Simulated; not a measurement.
# (LiSH)2 ring (Li₂H₂S₂): one molecule under many settings

Aim: run (LiSH)2 ring (Li₂H₂S₂) under a spread of inputs, and see what each costs and gives.

Method: the settings change from run to run; program: unnamed code, Gaussian basis.

## 1. The molecule

An earlier PBE-D4 in a triple-zeta def2 set relaxation fixed the geometry.

6 atoms, charge 0, spin multiplicity 1.

Atoms are counted from 1 here; the program's logs count them from 0.

Bond lengths: Li1–S2 2.321 Å, Li1–S4 2.321 Å, S2–Li3 2.321 Å, S2–H5 1.354 Å, Li3–S4 2.321 Å, S4–H6 1.354 Å. Angles: S2–Li1–S4 111.5°, Li1–S2–Li3 68.3°, Li1–S2–H5 97.9°, Li3–S2–H5 97.9°, S2–Li3–S4 111.5°, Li1–S4–Li3 68.3°, Li1–S4–H6 97.9°, Li3–S4–H6 97.9°.

## 2. B3LYP/def2-SVP

Set apart from the defaults: unrestricted orbitals, a grid of angular degree 47, D3(BJ) dispersion, the search for lower states set to light.

The input, in.yaml:

```yaml
crystal:
  periodic: [false, false, false]
  atoms:
    - {symbol: Li, position_ang: [0.623185, -0.913879, -0.782244]}
    - {symbol: S, position_ang: [1.744537, 0.226214, 0.900286]}
    - {symbol: Li, position_ang: [-0.556306, 0.302769, 1.197614]}
    - {symbol: S, position_ang: [-1.658911, -1.008633, -0.368474]}
    - {symbol: H, position_ang: [1.889992, 1.410160, 0.259399]}
    - {symbol: H, position_ang: [-2.042489, -0.016632, -1.206581]}
basis:
  gaussian: {orbitals: def2-SVP, final_grid: {core_spheres: 20, valence_spheres: 16, degree: 47}}
magnetization: {spin_polarized: true, initial_magnetization: 0}
hamiltonian: {xc: {name: B3LYP}, dispersion: d3bj}
scf: {lower_state_search: light}
output: {forces: true}
```

On the command line:

```console
$ dft run in.yaml --threads 4 --pin off --events-out ev --progress --plain --max-ram 3916MiB
```

Standard output, cut to the lines that bear on the results:

```text
Functional definition: B3LYP
  name "B3LYP"
  cite "Stephens, Devlin, Chabalowski & Frisch, J. Phys. Chem. 98, 11623 (1994) doi:10.1021/j100096a001"
  cite "Becke, Phys. Rev. A 38, 3098 (1988) doi:10.1103/PhysRevA.38.3098"
  cite "Lee, Yang & Parr, Phys. Rev. B 37, 785 (1988) doi:10.1103/PhysRevB.37.785"
  cite "Vosko, Wilk & Nusair, Can. J. Phys. 58, 1200 (1980) doi:10.1139/p80-159"
[...]
684 factors; integrals over basis functions are off by at most 7.5e-4 eV
[...]
mean field -22111.22497463 eV, -812.5725302912 hartree, gradient 2.3e-5 eV, S^2 0.000000; 0 other end points of the search recorded, 0 dependent functions left out
[...]
reference -22111.22530566 eV, -812.5725424562 hartree; 20, 20 occupied and 44, 44 virtual orbitals, 684 factors
Total energy: -22111.54278875 eV, -812.5842097445 hartree
Atom 0 at     0.623185    -0.913879    -0.782244 Å, force     0.027783    -0.041052    -0.034561 eV/Å
Atom 1 at     1.744537     0.226214     0.900286 Å, force     0.034236     0.008830     0.014970 eV/Å
Atom 2 at    -0.556306     0.302769     1.197614 Å, force    -0.024721     0.013098     0.053568 eV/Å
Atom 3 at    -1.658911    -1.008633    -0.368474 Å, force    -0.033480    -0.015739    -0.010273 eV/Å
Atom 4 at     1.889992     1.410160     0.259399 Å, force    -0.002127     0.017351    -0.011934 eV/Å
Atom 5 at    -2.042489    -0.016632    -1.206581 Å, force    -0.001690     0.017512    -0.011771 eV/Å
Dipole moment:    -0.034177     0.312306    -0.212277 e Å
```

Run time: 2.3 s. Hardware: 4 threads of Arm Neoverse V2, shared host.

Largest force 0.060 eV/Å, dipole 1.82 D, ⟨S²⟩ 0.000.

## 3. SVWN5/def2-mTZVP

This run has multiplicity 3, coordinates scaled by 1.12, relativity set to none, the search for lower states set to off.

The input, in.yaml:

```yaml
crystal:
  periodic: [false, false, false]
  atoms:
    - {symbol: Li, position_ang: [0.697968, -1.023544, -0.876113]}
    - {symbol: S, position_ang: [1.953882, 0.253360, 1.008320]}
    - {symbol: Li, position_ang: [-0.623062, 0.339102, 1.341328]}
    - {symbol: S, position_ang: [-1.857980, -1.129669, -0.412691]}
    - {symbol: H, position_ang: [2.116792, 1.579379, 0.290527]}
    - {symbol: H, position_ang: [-2.287587, -0.018627, -1.351371]}
basis:
  gaussian: {orbitals: def2-mTZVP}
magnetization: {spin_polarized: true, initial_magnetization: 2}
hamiltonian: {xc: {name: SVWN5}, pseudopotentials: {relativity: none}}
scf: {lower_state_search: off}
output: {forces: true}
```

The command is unchanged.

Standard output, cut to the lines that bear on the results:

```text
Functional definition: SVWN5
  name "SVWN5"
  cite "Dirac, Proc. Camb. Phil. Soc. 26, 376 (1930) doi:10.1017/S0305004100016108"
  cite "Slater, Phys. Rev. 81, 385 (1951) doi:10.1103/PhysRev.81.385"
  cite "Vosko, Wilk & Nusair, Can. J. Phys. 58, 1200 (1980) doi:10.1139/p80-159"
[...]
732 factors; their error is unknown
[...]
mean field -22029.86683770 eV, -809.5826739053 hartree, gradient 1.0e-6 eV, S^2 2.001311; 0 other end points of the search recorded, 0 dependent functions left out
[...]
reference -22029.86688591 eV, -809.5826756772 hartree; 21, 19 occupied and 45, 47 virtual orbitals, 732 factors
Total energy: -22029.86688591 eV, -809.5826756772 hartree
Atom 0 at     0.697968    -1.023544    -0.876113 Å, force     0.054355    -0.147110    -0.002637 eV/Å
Atom 1 at     1.953882     0.253360     1.008320 Å, force    -0.805217     1.160986    -1.193130 eV/Å
Atom 2 at    -0.623062     0.339102     1.341328 Å, force    -0.031894    -0.058142     0.142143 eV/Å
Atom 3 at    -1.857980    -1.129669    -0.412691 Å, force     0.499320     1.634305    -0.706825 eV/Å
Atom 4 at     2.116792     1.579379     0.290527 Å, force    -0.190519    -1.415561     0.756369 eV/Å
Atom 5 at    -2.287587    -0.018627    -1.351371 Å, force     0.473955    -1.174478     1.004081 eV/Å
Dipole moment:    -0.033691     0.307875    -0.209261 e Å
Checks for a lower state left out: stability, starts, cluster_reference, orbital_swaps, neighbouring_geometries, increment
```

Wall time 0.6 s (4 threads of Arm Neoverse V2, shared host).

Largest force 1.849 eV/Å, dipole 1.80 D, ⟨S²⟩ 2.001.

## 4. PBE/cc-pVDZ

This run has multiplicity 3, restricted open-shell orbitals, atoms shaken by 0.15 Å, finite nuclei, high accuracy.

The input, in.yaml:

```yaml
crystal:
  periodic: [false, false, false]
  atoms:
    - {symbol: Li, position_ang: [0.439124, -0.891358, -0.939064]}
    - {symbol: S, position_ang: [1.836451, 0.367359, 1.006751]}
    - {symbol: Li, position_ang: [-0.429009, 0.359101, 1.346238]}
    - {symbol: S, position_ang: [-1.620542, -0.965788, -0.525975]}
    - {symbol: H, position_ang: [1.997579, 1.420407, 0.040928]}
    - {symbol: H, position_ang: [-2.105855, 0.178102, -1.317716]}
basis:
  gaussian: {orbitals: cc-pVDZ, nuclear_model: gaussian}
magnetization: {spin_polarized: false, initial_magnetization: 2}
hamiltonian: {xc: {name: PBE}}
accuracy: high
scf: {omitted_lower_state_checks: [starts]}
output: {forces: true}
```

Launched as before.

Standard output, cut to the lines that bear on the results:

```text
Functional definition: PBE
  name "PBE"
  cite "Perdew, Burke & Ernzerhof, Phys. Rev. Lett. 77, 3865 (1996) doi:10.1103/PhysRevLett.77.3865"
  parent pbe
[...]
1717 factors; integrals over basis functions are off by at most 3.6e-9 eV
[...]
mean field -22101.61181483 eV, -812.2192531844 hartree, gradient 4.9e-8 eV, S^2 2.000000; 0 other end points of the search recorded, 0 dependent functions left out
[...]
reference -22101.61181930 eV, -812.2192533488 hartree; 21, 19 occupied and 53, 55 virtual orbitals, 1717 factors
Total energy: -22101.61181930 eV, -812.2192533488 hartree
Atom 0 at     0.439124    -0.891358    -0.939064 Å, force     1.656967    -0.191412    -0.650400 eV/Å
Atom 1 at     1.836451     0.367359     1.006751 Å, force     0.030952     0.368008    -0.851079 eV/Å
Atom 2 at    -0.429009     0.359101     1.346238 Å, force    -0.593023     0.121382     0.396233 eV/Å
Atom 3 at    -1.620542    -0.965788    -0.525975 Å, force    -1.466925     1.108260    -0.039246 eV/Å
Atom 4 at     1.997579     1.420407     0.040928 Å, force    -0.135752    -0.504270     0.521223 eV/Å
Atom 5 at    -2.105855     0.178102    -1.317716 Å, force     0.507781    -0.901969     0.623269 eV/Å
Dipole moment:    -0.030836     0.267930    -0.117241 e Å
Checks for a lower state left out: starts
```

Wall time 4.3 s (4 threads of Arm Neoverse V2, shared host).

Largest force 1.839 eV/Å, dipole 1.41 D.

## 5. The runs in one table

| level | charge | multiplicity | geometry | functions | energy (eV) | time |
| --- | --- | --- | --- | --- | --- | --- |
| B3LYP/def2-SVP | 0 | 1 | relaxed | 64 | -22111.543 | 2.3 s |
| SVWN5/def2-mTZVP | 0 | 3 | scaled | 66 | -22029.867 | 0.6 s |
| PBE/cc-pVDZ | 0 | 3 | shaken | 74 | -22101.612 | 4.3 s |

## 6. What came out

| quantity | value |
| --- | --- |
| runs | 3 |
| quickest | SVWN5/def2-mTZVP, 0.6 s |
| slowest | PBE/cc-pVDZ, 4.3 s |

What this shows: The runs differ in state or geometry as well as level, so their energies can't be set against each other. Run time spans a factor of 7, from SVWN5/def2-mTZVP to PBE/cc-pVDZ. The jobs differ in tasks and options as well as level. At the PBE-D4/def2-TZVP geometry and in the same state, runs without warnings or point charges leave forces up to 0.06 eV/Å (B3LYP/def2-SVP).
